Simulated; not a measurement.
**Question.** SnO$_{2}$ (rutile, P4_2/mnm) is relaxed with LDA (plane waves, PAW). What lattice parameters of the conventional cell result?

**Answer.** a = 4.720 Å, c = 3.189 Å.

**Question.** Give the free coordinates with the occupied sites.

**Answer.** In one choice of origin and axes:

| atom | site | symmetry | x | y | z |
|---|---|---|---|---|---|
| Sn | 2a | m.mm | 0.0000 | 0.0000 | 0.0000 |
| O | 4f | m.2m | 0.3061 | 0.3061 | 0.0000 |

**Question.** Is it a metal or does it have a gap at this level?

**Answer.** A gap of 1.18 eV, direct.

Measured, for comparison: a (Å) 4.737 [room temperature; as given in Zenji Hiroi, Progress in Solid State Chemistry (2015), arXiv:1503.02262] against 4.720; c (Å) 3.186 [room temperature; as given in Zenji Hiroi, Progress in Solid State Chemistry (2015), arXiv:1503.02262] against 3.189. The calculation is for a static lattice.

The cell was relaxed with LDA under the symmetry of its start. Spin–orbit coupling is left out wherever it is not named.

Potentials: the earlier of the program's two PAW sets. The files were generated under PBE; for other functionals the program regenerates the frozen cores, and for LDA and PBEsol the local potential too.
